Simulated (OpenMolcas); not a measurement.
# H2O+ (SMILES [OH2+]): a chain of runs

We compute a series of 9 runs (ROHF/6-31G, CASSCF(7,6)/6-31G, CASPT2(7,6)/6-31G, CASPT2[IPEA 0](7,6)/6-31G, SC-NEVPT2(7,6)/6-31G, PC-NEVPT2(7,6)/6-31G, MC-PDFT[tPBE](7,6)/6-31G, MRCI(7,6)/6-31G, and more) of H2O+. 

The results are computed with OpenMolcas 26.06.

**Experimental background.**

Rovibronic levels of the Ã⁺ state were measured by PFI-ZEKE photoelectron spectroscopy on a supersonic beam of water in rare gas [1]. Relative to the ground level of the cation, and with linear-molecule bending labels, the term values include 12493.9 ± 1.1 cm⁻¹ for an N = 1 level of Π(060), 13408.8 ± 1.1 cm⁻¹ for the 0₀₀ level of Σ(070) and 14334.4 ± 1.1 cm⁻¹ for the 1₁₁ level of Π(080), F₁ component [1]. These three agree within 1 cm⁻¹ with earlier experimental values tabulated in the same paper [1]. A level at 9920.5 ± 1.1 cm⁻¹ is assigned tentatively to 1₀₁ of Σ(030), from the only line observed and by analogy with Σ(070) [1]. All four levels contain several quanta of bending, so none of them gives the separation of the two potential minima; the matching calculation is one of rovibronic levels with Renner–Teller coupling, not a difference of static energies.

The geometry was retrieved by laser-induced electron diffraction (FT-LIED) on isolated molecules in a 3.2 µm laser field [2]. At 3.4 V/Å, Gaussian fits to the Fourier spectrum give an O–H distance of 1.24 ± 0.08 Å and an H–H distance of 2.04 ± 0.08 Å, from which the H–O–H angle is 111 ± 7° [2]. At 2.5, 3.1 and 3.8 V/Å the O–H distances are 1.14, 1.21 and 1.35 Å, with angles of 115, 117 and 109° [2]. The retrieved bond length rises with field, though the steps between neighbouring fields are comparable with the uncertainty quoted at 3.4 V/Å; the angles differ by little more than the uncertainty quoted at 3.4 V/Å. These are structures of the field-dressed cation: the usual field-free bond length is about 1.0 Å, so a calculation without the field should give a distinctly shorter bond.

Sources

[1] "High-resolution photoelectron-spectroscopic investigation of the H$_2$O$^+$ cation in its ${\mathrm {\tilde A^+}}$ electronic state" (2017, arXiv:1705.00974)
[2] "Imaging an isolated water molecule using a single electron wave packet" (2019, arXiv:1906.06998)

The runs below aren't set against these values.

### Step 1. The system as given

H2O+: 3 atoms, total charge +1, spin state doublet. SMILES: `[OH2+]`. The O1–H3 distance was set to 1.256 Å, away from the relaxed value.

Bond lengths: O1–H2 1.005 Å. A long bond or contact: O1–H3 1.256 Å.

### Step 2. The energy at ROHF/6-31G (run 1)

step1.input

```
>>> EXPORT MOLCAS_PRINT=2

&GATEWAY
  BasLib
  $CurrDir
  Coord
  3
  angstrom
  O       -0.264090       0.420202      -0.094389
  H        0.483660       0.908072       0.365941
  H       -0.232290      -0.828700      -0.220940
  Basis
  6-31G
  Group
  NoSym

&SEWARD

&SCF
  UHF
  Charge
  1
  Spin
  2
  PrOrbitals
  1 1

&RASSCF
  FileOrb
  $Project.UnaOrb
  Spin
  2
  Nactel
  1 0 0
  Inactive
  4
  Ras2
  1
  OutOrbitals
  Canonical
  OrbListing
  Nothing
```

The basis set 6-31G is read from a file made from the Basis Set Exchange's data (not shown).

Started as:

```bash
$ export MOLCAS_MEM=1860
$ pymolcas step1.input > step1.log
```

Standard output:

```text
--- Start Module: gateway ---
[...]
--- Stop Module: gateway /rc=_RC_ALL_IS_WELL_ ---
[...]
      Basis functions           13
[...]
--- Start Module: scf ---
[...]
       Convergence after  15 Iterations
[...]
::    Total SCF energy                                -75.5558407160
[...]
      Total spin, S                                     0.5075717929
[...]
--- Stop Module: scf /rc=_RC_ALL_IS_WELL_ ---
--- Start Module: rasscf ---
[...]
      Number of active orbitals                  1
[...]
      Spin quantum number                      0.5
[...]
      Active orbitals                            1
[...]
      Number of CSFs                             1
[...]
      Number of root(s) required                 1
[...]
      Convergence after  6 iterations
[...]
      printout of CI-coefficients larger than  0.05 for root  1
      energy=     -75.553130
      conf/sym  1     Coeff  Weight
             1  u   1.00000 1.00000
      Natural orbitals and occupation numbers for root  1
      sym 1:   1.000000
      ************************************************************************************************************************
      *                                                    Final results                                                     *
[...]
::    RASSCF root number  1 Total energy:    -75.55312990
[...]
      Total electronic charge=    9.000000
      Total            charge=    1.000000
[...]
      Dipole Moment (debye):
      Origin of the operator (angstrom)=   -0.2205    0.3776   -0.0757
                   X=  2.0837E+00               Y= -2.2651E+00               Z=  8.6557E-01           Total=  3.1971E+00
      Center of Charge (angstrom)
[...]
--- Stop Module: rasscf /rc=_RC_ALL_IS_WELL_ ---
[...]
```

Run time: 3 s. Hardware: 1 thread of Intel Xeon Platinum 8259CL at 2.50GHz (Skylake/Cascade Lake), shared host; peak memory 0.37 GiB.

### Step 3. A single-point energy at CASSCF(7,6)/6-31G (run 2)

step2.input

```
* H2O CASSCF

&gateway
 baslib = $CurrDir
 coord
 3
 angstrom
 O       -0.264090       0.420202      -0.094389
 H        0.483660       0.908072       0.365941
 H       -0.232290      -0.828700      -0.220940
 basis = 6-31G
 group = NoSym

&seward

&rasscf
 fileorb = $CurrDir/step1.RasOrb
 spin = 2
 nactel = 7 0 0
 inactive = 1
 ras2 = 6
 orblisting = Nothing
 orbappear = Compact
```

The basis set 6-31G is read from a file made from the Basis Set Exchange's data (not shown).

Started as:

```bash
$ export MOLCAS_MEM=1860
$ pymolcas step2.input > step2.log
```

Standard output:

```text
--- Start Module: gateway ---
[...]
--- Stop Module: gateway /rc=_RC_ALL_IS_WELL_ ---
--- Start Module: seward ---
[...]
      Basis functions           13
--- Stop Module: seward /rc=_RC_ALL_IS_WELL_ ---
--- Start Module: rasscf ---
[...]
      Number of active orbitals                  6
[...]
      Spin quantum number                      0.5
[...]
      Active orbitals                            6
[...]
      Number of CSFs                           210
[...]
      Number of root(s) required                 1
[...]
      Convergence after 11 iterations
[...]
      printout of CI-coefficients larger than  0.05 for root  1
      energy=     -75.616804
      conf/sym  111111     Coeff  Weight
             1  222u00  -0.98232 0.96496
            37  220u02  -0.08962 0.00803
            56  202u20  -0.12484 0.01559
      Natural orbitals and occupation numbers for root  1
      sym 1:   1.998842   1.959370   1.975832   1.000000   0.040928   0.025029
      ************************************************************************************************************************
      *                                                    Final results                                                     *
[...]
::    RASSCF root number  1 Total energy:    -75.61680357
[...]
      Total electronic charge=    9.000000
      Total            charge=    1.000000
[...]
      Dipole Moment (debye):
      Origin of the operator (angstrom)=   -0.2205    0.3776   -0.0757
                   X=  1.9692E+00               Y= -1.9782E+00               Z=  8.3672E-01           Total=  2.9139E+00
      Center of Charge (angstrom)
[...]
--- Stop Module: rasscf /rc=_RC_ALL_IS_WELL_ ---
[...]
```

It took 2.6 s on 1 thread of Intel Xeon Platinum 8259CL at 2.50GHz (Skylake/Cascade Lake), shared host; peak memory 0.37 GiB.

### Step 4. A single-point energy at CASPT2(7,6)/6-31G (run 3)

step3.input

```
>>> EXPORT MOLCAS_PRINT=2
&GATEWAY
BasLib=$CurrDir
Coord
3
angstrom
O       -0.264090       0.420202      -0.094389
H        0.483660       0.908072       0.365941
H       -0.232290      -0.828700      -0.220940
Basis=6-31G
Group=NoSym
&SEWARD
&RASSCF
FileOrb=$CurrDir/step2.RasOrb
Spin=2
Nactel=7 0 0
Inactive=1
Ras2=6
OrbListing=Nothing
OrbAppear=Compact
&CASPT2
IPEA=0.25
Imaginary=0.1
Frozen=1
```

The basis set 6-31G is read from a file made from the Basis Set Exchange's data (not shown).

Started as:

```bash
$ export MOLCAS_MEM=1860
$ pymolcas step3.input > step3.log
```

Standard output:

```text
--- Start Module: gateway ---
[...]
--- Stop Module: gateway /rc=_RC_ALL_IS_WELL_ ---
[...]
      Basis functions           13
[...]
--- Start Module: rasscf ---
[...]
      Number of active orbitals                  6
[...]
      Spin quantum number                      0.5
[...]
      Active orbitals                            6
[...]
      Number of CSFs                           210
[...]
      Number of root(s) required                 1
[...]
      Convergence after  5 iterations
[...]
      printout of CI-coefficients larger than  0.05 for root  1
      energy=     -75.616804
      conf/sym  111111     Coeff  Weight
             1  222u00  -0.98233 0.96496
            37  220u02  -0.08962 0.00803
            56  202u20  -0.12484 0.01558
      Natural orbitals and occupation numbers for root  1
      sym 1:   1.998842   1.959371   1.975833   1.000000   0.040926   0.025027
      ************************************************************************************************************************
      *                                                    Final results                                                     *
[...]
::    RASSCF root number  1 Total energy:    -75.61680357
[...]
      Total electronic charge=    9.000000
      Total            charge=    1.000000
[...]
      Dipole Moment (debye):
      Origin of the operator (angstrom)=   -0.2205    0.3776   -0.0757
                   X=  1.9692E+00               Y= -1.9783E+00               Z=  8.3675E-01           Total=  2.9140E+00
      Center of Charge (angstrom)
[...]
--- Stop Module: rasscf /rc=_RC_ALL_IS_WELL_ ---
--- Start Module: caspt2 ---
[...]
 ###    WARNING: User changed nr of frozen orbitals.                         ###
 ###############################################################################
[...]
      E2 (Variational):          -0.0452395427
      Total energy:             -75.6620431142
[...]
      Reference weight:           0.98717
[...]
::    CASPT2 Root  1     Total energy:    -75.66204311
[...]
--- Stop Module: caspt2 /rc=_RC_ALL_IS_WELL_ ---
[...]
```

Wall time 2.5 s (1 thread of Intel Xeon Platinum 8259CL at 2.50GHz (Skylake/Cascade Lake), shared host); peak memory 0.37 GiB.

Runs 4 to 8 aren't shown in full; the table further down has their settings and results.

### Step 5. A single-point energy at MRACPF(7,6)/6-31G (run 9)

step9.inp

```
* H2O MR-ACPF

&gateway
 baslib=$CurrDir
 coord
 3
 angstrom
 O       -0.264090       0.420202      -0.094389
 H        0.483660       0.908072       0.365941
 H       -0.232290      -0.828700      -0.220940
 basis=6-31G
 group=NoSym

&seward

&rasscf
 fileorb=$CurrDir/step2.RasOrb
 spin=2
 nactel=7 0 0
 inactive=1
 ras2=6
 orblisting=Nothing
 orbappear=Compact

&motra
 lumorb
 frozen=1

&guga
 electrons=7
 spin=2
 inactive=0
 active=6
 ciall=1

&mrci
 acpf
```

The basis set 6-31G is read from a file made from the Basis Set Exchange's data (not shown).

Started as:

```bash
$ export MOLCAS_MEM=1860
$ pymolcas step9.inp > step9.log
```

Standard output:

```text
--- Start Module: gateway ---
[...]
--- Stop Module: gateway /rc=_RC_ALL_IS_WELL_ ---
[...]
      Basis functions           13
[...]
      Number of active orbitals                  6
[...]
      Spin quantum number                      0.5
[...]
      Active orbitals                            6
[...]
      Number of CSFs                           210
[...]
      Number of root(s) required                 1
[...]
      Convergence after  5 iterations
[...]
      printout of CI-coefficients larger than  0.05 for root  1
      energy=     -75.616804
      conf/sym  111111     Coeff  Weight
             1  222u00  -0.98233 0.96496
            37  220u02  -0.08962 0.00803
            56  202u20  -0.12484 0.01558
      Natural orbitals and occupation numbers for root  1
      sym 1:   1.998842   1.959371   1.975833   1.000000   0.040926   0.025027
      ************************************************************************************************************************
      *                                                    Final results                                                     *
[...]
::    RASSCF root number  1 Total energy:    -75.61680357
[...]
      Dipole Moment (debye):
      Origin of the operator (angstrom)=   -0.2205    0.3776   -0.0757
                   X=  1.9692E+00               Y= -1.9783E+00               Z=  8.3675E-01           Total=  2.9140E+00
      Center of Charge (angstrom)
[...]
      *** WARNING: Default frozen orbitals is overwritten by user input.
      *** Default values:   1
[...]
--- Start Module: guga ---
[...]
--- Stop Module: guga /rc=_RC_ALL_IS_WELL_ ---
--- Start Module: mrci ---
[...]
       USE THE DEFAULT ACPF G-VALUE GFAC=  0.28571428571428570
[...]
    MR ACPF CALCULATION.
[...]
            REFERENCE CI ENERGY:   -75.61680357
[...]
        ACPF CORRELATION ENERGY:    -0.05143090
                    ACPF ENERGY:   -75.66823447
[...]
      Total electronic charge=    9.000000
      Total            charge=    1.000000
[...]
  ACPF State   1     Total energy:    -75.66823447
[...]
--- Stop Module: mrci /rc=_RC_ALL_IS_WELL_ ---
[...]
```

Wall time 3 s (1 thread of Intel Xeon Platinum 8259CL at 2.50GHz (Skylake/Cascade Lake), shared host); peak memory 0.37 GiB.

### Step 6. The series

```csv
run,level,active rule,inactive,energy (Eh),wall time
1,ROHF/6-31G,–,–,-75.553130,3 s
2,"CASSCF(7,6)/6-31G",full valence,1,-75.616804,2.6 s
3,"CASPT2(7,6)/6-31G",full valence,1,-75.662043,2.5 s
4,"CASPT2[IPEA 0](7,6)/6-31G",full valence,1,-75.662834,2.5 s
5,"SC-NEVPT2(7,6)/6-31G",full valence,1,-75.659487,2.6 s
6,"PC-NEVPT2(7,6)/6-31G",full valence,1,-75.661072,2.7 s
7,"MC-PDFT[tPBE](7,6)/6-31G",full valence,1,-75.818502,2.7 s
8,"MRCI(7,6)/6-31G",full valence,1,-75.667611,3.3 s
9,"MRACPF(7,6)/6-31G",full valence,1,-75.668234,3 s
```

### Step 7. What came out

| quantity | value |
| --- | --- |
| run 9, MRACPF(7,6)/6-31G: total energy | -75.66823 Eh |

What this shows: Below the ROHF energy at the same shape and in the same basis (6-31G): CASSCF(7,6) -63.7 mEh; CASPT2(7,6) -108.9 mEh; CASPT2[IPEA 0](7,6) -109.7 mEh; SC-NEVPT2(7,6) -106.4 mEh; PC-NEVPT2(7,6) -107.9 mEh; MRCI(7,6) -114.5 mEh. Active-space methods hold only the correlation inside their space unless a perturbation or CI step follows. All runs together took 25 s, the longest 3.3 s.
